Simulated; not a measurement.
Task: BaF2 (fluorite, space group No. 225) is relaxed with r²SCAN (plane waves, PAW). What lattice parameters of the conventional cell result?

Result: a = 6.195 Å.

Task: Is it a metal or does it have a gap at this level?

Result: A gap of 7.41 eV, indirect.

Measured, for comparison: gap (eV) 10.50 [temperature not stated; as given in Andrés Aguado, Andrés Ayuela, José M. López et al., Journal of the Physical Society of Japan (1999), arXiv:cond-mat/9901145] against 7.41. The calculation is for a static lattice.

Space group Fm-3m (fluorite). The cell was relaxed with r²SCAN under the symmetry of its start. Scalar-relativistic: spin–orbit coupling is off unless named, which matters more the heavier the elements.

Potentials: the later of the program's two PAW sets.
